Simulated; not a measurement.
According to r²SCAN in a plane-wave PAW code, Zr in the hcp (Mg type) structure (P6_3/mmc) relaxes to a = 3.247 Å, c = 5.152 Å. Zr has 12 nearest neighbours from 3.19 Å (anticuboctahedral).

Electronic character: metallic (no gap).

Measured, for comparison: V (Å³/atom) 23.18 [static lattice; 0 K; as given in K. Lejaeghere, V. Van Speybroeck, G. Van Oost et al., Critical reviews in solid state and materials sciences (2013), arXiv:1204.2733] against 23.51. The calculation is for a static lattice.

Symmetry was held in the r²SCAN relaxation. No spin polarisation was allowed. Axis ratios of metals converge slowly with the k-mesh, so a and c are less sure than the volume. Spin–orbit coupling is left out wherever it is not named.

Potentials: the earlier of the program's two PAW sets. The files were generated under PBE; for other functionals the program regenerates the frozen cores, and for LDA and PBEsol the local potential too.
